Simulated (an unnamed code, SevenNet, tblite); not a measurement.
Equilibrium volume per atom of PdS (P4₂/m, No. 84): levels of theory against measurement

Reference value: 17.08 Å³/atom (measured, temperature not stated, copied from a table, unchecked, not corrected to a static lattice; as tabulated in doi:10.1107/S0108270185009623).

| level (code) | value (Å³/atom) |
|---|---|
| GFN2-xTB (tblite) | 17.90 |
| SevenNet-l3i5 | 17.79 |
| LDA (unnamed code) | 16.46 |
| PBE (unnamed code) | ___ |
| PBE-D3(BJ) (unnamed code) | 17.05 |

### Question
Fill in the missing entries.

### Answer

- PBE (unnamed code), value (Å³/atom): 17.67

Differences against the reference: GFN2-xTB +4.8 %, SevenNet-l3i5 +4.2 %, LDA -3.6 %, PBE +3.5 %, PBE-D3(BJ) -0.2 %.

The reference's temperature isn't stated, so close values are not ranked against it.

The measured value isn't corrected to a static lattice, so vibrations enter the comparison. A static lattice is as a rule a little smaller than the measured one.  GFN2-xTB: the method was fitted mainly to molecules. GFN2-xTB: the run uses a supercell at the zone centre in place of a k mesh. GFN2-xTB and PBE-D3(BJ): the runs have no spin polarisation, which suits the square-planar, low-spin Pd(II) of PdS. Cutoffs and k meshes differ between the levels. The unnamed code's density-functional and Hartree–Fock values are scalar-relativistic unless marked +SOC, with PAW data made under PBE.

Machine-learned potentials (SevenNet-l3i5) are trained on DFT data: a solid inside that data is no test of them.

Differences are worked out from the printed values.
